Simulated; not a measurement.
# CO (singlet): correlated methods under varied settings at distance O1–C2 = 1.561 Å, part 2 of 2

Gaussian basis; the settings change from run to run. The steps go on from the part before.

### Step 7. CASSCF(2,2)/6-31G

in.yaml

```yaml
crystal:
  periodic: [false, false, false]
  atoms:
    - {symbol: O, position_ang: [0.000000, 0.000000, 0.000000]}
    - {symbol: C, position_ang: [0.000000, 0.000000, 1.561000]}
basis:
  gaussian: {orbitals: 6-31G}
correlation: {active_space: {window: {electrons: 2, orbitals: 2}, states: [{multiplicity: 1, weights: [0.5, 1]}, {multiplicity: 3, weights: [1]}]}}
output: {forces: true}
```

The run is started by

```bash
> dft run in.yaml --threads 1 --pin off --events-out ev --progress --plain --max-ram 2393MiB
```

Output:

```text
Functional definition: HF
  name "HF"
  cite "Fock, Z. Phys. 61, 126 (1930) doi:10.1007/BF01340294"
  parent pbe
  exchange = exact_x
  correlation = 0
343 factors; integrals over basis functions are off by at most 2.4e-8 eV
mean field evaluation 1: about -3054.3473 eV, gradient 4.8e1 eV
mean field evaluation 2: about -3054.3511 eV, gradient 4.8e1 eV
mean field evaluation 4: about -3060.5425 eV, gradient 4.8e0 eV
mean field evaluation 8: about -3060.6614 eV, gradient 1.4e-1 eV
mean field -3060.66054914 eV, -112.4772005908 hartree, gradient 1.8e-6 eV, S^2 0.000000; 0 other end points of the search recorded, 0 dependent functions left out
reference -3060.66054914 eV, -112.4772005908 hartree; 7, 7 occupied and 11, 11 virtual orbitals, 343 factors
state -3059.15340549 eV, -112.4218140832 hartree
state -3058.93806130 eV, -112.4139003302 hartree
state -3059.55839047 eV, -112.4366970067 hartree
an earlier search ended where averaged states of different weights were degenerate, so these states were given the mean of their weights and the orbitals were optimised with it; in the result, neighbours among these states lie up to 2.2e-1 eV apart
the calculation of the forces begins
Total energy: -3059.25079623 eV, -112.4253931267 hartree
Atom 0 at     0.000000     0.000000     0.000000 Å, force     0.000000    -0.000000     7.595273 eV/Å
Atom 1 at     0.000000     0.000000     1.561000 Å, force    -0.000000     0.000000    -7.595273 eV/Å
Dipole moment:    -0.000000    -0.000000     0.295594 e Å
```

Wall time 0.3 s (1 thread of Arm Neoverse V2, shared host).

From the report: 4 determinants; active occupations (of the averaged states) 1.30, 0.70.

### Step 8. CISD/6-31G

in.yaml

```yaml
crystal:
  periodic: [false, false, false]
  atoms:
    - {symbol: O, position_ang: [0.000000, 0.000000, 0.000000]}
    - {symbol: C, position_ang: [0.000000, 0.000000, 1.561000]}
basis:
  gaussian: {orbitals: 6-31G}
correlation: {active_space: {ras: {orbitals: [5, 0, 11], electrons: 10, max_holes: 2, max_particles: 2}, fixed_orbitals: true}}
scf: {lower_state_search: light}
```

The command is unchanged.

Output:

```text
Functional definition: HF
  name "HF"
  cite "Fock, Z. Phys. 61, 126 (1930) doi:10.1007/BF01340294"
  parent pbe
  exchange = exact_x
  correlation = 0
202 factors; integrals over basis functions are off by at most 2.2e-4 eV
mean field evaluation 1: about -3054.3473 eV, gradient 4.8e1 eV
mean field evaluation 2: about -3054.3510 eV, gradient 4.8e1 eV
mean field evaluation 4: about -3060.5423 eV, gradient 4.8e0 eV
mean field evaluation 8: about -3060.6612 eV, gradient 1.4e-1 eV
mean field evaluation 16: about -3060.6603 eV, gradient 1.8e-6 eV
mean field -3060.66034876 eV, -112.4771932269 hartree, gradient 1.8e-6 eV, S^2 0.000000; 0 other end points of the search recorded, 0 dependent functions left out
reference -3060.66034876 eV, -112.4771932269 hartree; 7, 7 occupied and 11, 11 virtual orbitals, 202 factors
state -3067.27221149 eV, -112.7201747006 hartree
Total energy: -3067.27221149 eV, -112.7201747006 hartree
```

Run time: 0.24 s. Hardware: 1 thread of Arm Neoverse V2, shared host.

From the report: 1,206 determinants.

### Step 9. NEVPT4(SD)(2,5)/6-31G

in.yaml

```yaml
crystal:
  periodic: [false, false, false]
  atoms:
    - {symbol: O, position_ang: [0.000000, 0.000000, 0.000000]}
    - {symbol: C, position_ang: [0.000000, 0.000000, 1.561000]}
basis:
  gaussian: {orbitals: 6-31G}
correlation: {method: fic_nevpt4_sd, electrons: outside_noble_gas, active_space: {window: {electrons: 2, orbitals: 5}, states: [{multiplicity: 1, weights: [0.5, 1]}]}}
accuracy: high
scf: {lower_state_search: off}
```

Same command.

Output:

```text
Functional definition: HF
  name "HF"
  cite "Fock, Z. Phys. 61, 126 (1930) doi:10.1007/BF01340294"
  parent pbe
  exchange = exact_x
  correlation = 0
these checks for a lower state are left out or cut short: stability, starts, cluster_reference, orbital_swaps, neighbouring_geometries, increment
357 factors; integrals over basis functions are off by at most 2.2e-9 eV
mean field evaluation 1: about -3054.3473 eV, gradient 4.8e1 eV
mean field evaluation 2: about -3054.3511 eV, gradient 4.8e1 eV
mean field evaluation 4: about -3060.5425 eV, gradient 4.8e0 eV
mean field evaluation 8: about -3060.6614 eV, gradient 1.4e-1 eV
mean field evaluation 16: about -3060.6605 eV, gradient 1.9e-8 eV
mean field -3060.66054918 eV, -112.4772005923 hartree, gradient 1.9e-8 eV, S^2 0.000000; 0 other end points of the search recorded, 0 dependent functions left out
reference -3060.66054918 eV, -112.4772005923 hartree; 7, 7 occupied and 11, 11 virtual orbitals, 357 factors
state -3062.28309717 eV, -112.5368281309 hartree
state -3060.03242242 eV, -112.4541173595 hartree
state -3062.28309717 eV, -112.5368281309 hartree; corrected -3067.58950723 eV, -112.7318351038 hartree
state -3060.03242242 eV, -112.4541173595 hartree; corrected -3064.27425859 eV, -112.6100019633 hartree
Total energy: -3065.37934147 eV, -112.6506130102 hartree
Checks for a lower state left out: stability, starts, cluster_reference, orbital_swaps, neighbouring_geometries, increment
```

Wall time 0.48 s (1 thread of Arm Neoverse V2, shared host).

From the report: 25 determinants; active occupations (of the averaged states) 1.15, 0.67, 0.18, 0.00, 0.00.

### Step 10. CCSD(T)/cc-pVDZ

in.yaml

```yaml
crystal:
  periodic: [false, false, false]
  atoms:
    - {symbol: O, position_ang: [0.000000, 0.000000, 0.000000]}
    - {symbol: C, position_ang: [0.000000, 0.000000, 1.561000]}
basis:
  gaussian: {orbitals: cc-pVDZ}
magnetization: {spin_polarized: true, initial_magnetization: 0}
hamiltonian: {xc: {name: r2SCAN}}
correlation: {method: ccsd_t, electrons: outside_noble_gas}
output: {forces: true}
```

The command is unchanged.

Output:

```text
Functional definition: r2SCAN
  name "r2SCAN"
  cite "Furness, Kaplan, Ning, Perdew & Sun, J. Phys. Chem. Lett. 11, 8208 (2020) doi:10.1021/acs.jpclett.0c02405"
  cite "Furness, Kaplan, Ning, Perdew & Sun, J. Phys. Chem. Lett. 11, 9248 (2020) doi:10.1021/acs.jpclett.0c03077"
  parent r2scan
  parameter k0 = 0.174
  parameter k1 = 0.065
  parameter a1 = 4.9479
  exchange = r2scan_x(k0 = k0, k1 = k1, a1 = a1)
  correlation = r2scan_c
262 factors; integrals over basis functions are off by at most 1.6e-3 eV
mean field evaluation 1: about -3072.1648 eV, gradient 3.6e1 eV
mean field evaluation 2: about -3072.1635 eV, gradient 3.6e1 eV
mean field evaluation 4: about -3075.8920 eV, gradient 1.7e1 eV
mean field evaluation 8: about -3077.4667 eV, gradient 7.6e-1 eV
mean field evaluation 16: about -3077.4694 eV, gradient 1.6e-6 eV
mean field evaluation 32: about -3075.7474 eV, gradient 1.1e1 eV
mean field evaluation 64: about -3055.1288 eV, gradient 3.0e1 eV
mean field -3077.46942550 eV, -113.0949154033 hartree, gradient 1.5e-6 eV, S^2 0.000000; 6 other end points of the search recorded, 0 dependent functions left out
2 core orbitals not correlated: weight in the atoms' cores, before any rotation towards them, 1.000 or more for the frozen orbitals, at most 0.000 for the correlated occupied ones
reference -3061.08952139 eV, -112.4929650302 hartree; 5, 5 occupied and 21, 21 virtual orbitals, 262 factors
second order -11.90410843 eV of doubles, -0.60247219 eV of singles
cycle   1  -7.58787341 eV  change     4.8e0 eV  update   4.2e-1
cycle   2  -9.93452786 eV  change    -2.3e0 eV  update   3.8e-1
cycle   3  -10.10158379 eV  change   -1.7e-1 eV  update   4.3e-2
cycle   4  -10.08523021 eV  change    1.6e-2 eV  update   1.9e-2
cycle   5  -10.12072488 eV  change   -3.5e-2 eV  update   5.7e-3
cycle   6  -10.11611936 eV  change    4.6e-3 eV  update   3.1e-3
cycle   7  -10.10821911 eV  change    7.9e-3 eV  update   1.6e-3
cycle   8  -10.10885156 eV  change   -6.3e-4 eV  update   2.4e-4
cycle   9  -10.10906430 eV  change   -2.1e-4 eV  update   7.3e-5
cycle  10  -10.10900850 eV  change    5.6e-5 eV  update   2.0e-5
cycle  11  -10.10899333 eV  change    1.5e-5 eV  update   5.9e-6
cycle  12  -10.10899635 eV  change   -3.0e-6 eV  update   1.4e-6
cycle  13  -10.10899728 eV  change   -9.3e-7 eV  update   4.1e-7
cycle  14  -10.10899697 eV  change    3.1e-7 eV  update   1.2e-7
perturbative correction -1.05078647 eV, -0.0386156906 hartree
the calculation of the forces begins
Total energy: -3072.24930483 eV, -112.9030795072 hartree
Atom 0 at     0.000000     0.000000     0.000000 Å, force     0.000000     0.000000    11.819116 eV/Å
Atom 1 at     0.000000     0.000000     1.561000 Å, force    -0.000000    -0.000000   -11.819116 eV/Å
Dipole moment:    -0.000000     0.000000     0.168105 e Å
```

Wall time 3.2 s (1 thread of Arm Neoverse V2, shared host).

From the report: ⟨S²⟩ of the determinant 0.000 (pure singlet: 0.00); correlation -11.1598 eV; T1 0.015; largest double amplitude 0.12. The orbitals are Kohn-Sham ones, so correlation energy and T1 don't compare with those on Hartree-Fock orbitals.

### Step 11. All runs side by side


```
                                                level         correlated  functions  energy (eV)  from FCI (meV)    time
                                             HF/6-31G                            18   -3060.6593          8006.3  0.06 s
                                NEVPT4(SD)(4,8)/6-31G            valence         18   -3068.2974                   0.9 s
                                    CISD/x2c-TZVPPall  outside noble gas         62   -3074.6689                   1.4 s
NEVPT4(SD)(4,5)/STO-3G (excited root 2 of an average)                all         10   -3022.7505                  0.45 s
                   CCSD(T)/6-31G (on r2SCAN orbitals)                all         18   -3068.6941                   1.6 s
           CASSCF(2,2)/6-31G (mean of several states)                            18   -3059.2508                   0.3 s
                                           CISD/6-31G  outside noble gas         18   -3067.2722          1393.4  0.24 s
       NEVPT4(SD)(2,5)/6-31G (mean of several states)  outside noble gas         18   -3065.3793                  0.48 s
                 CCSD(T)/cc-pVDZ (on r2SCAN orbitals)  outside noble gas         28   -3072.2493                   3.2 s
```

### Step 12. Results

What follows sums up all 2 parts.

| quantity | value |
| --- | --- |
| runs | 9 |
| quickest | HF/6-31G, 0.06 s |
| slowest | CCSD(T)/cc-pVDZ (on r2SCAN orbitals), 3.2 s |

**Reading.** Total energies in different bases, with other cores or another treatment of relativity can't be set against each other. CCSD(T)/cc-pVDZ (on r2SCAN orbitals) took 54 times as long as HF/6-31G; the jobs differ in more than the method. Hartree-Fock, CASSCF and CASCI lack dynamic correlation by design.
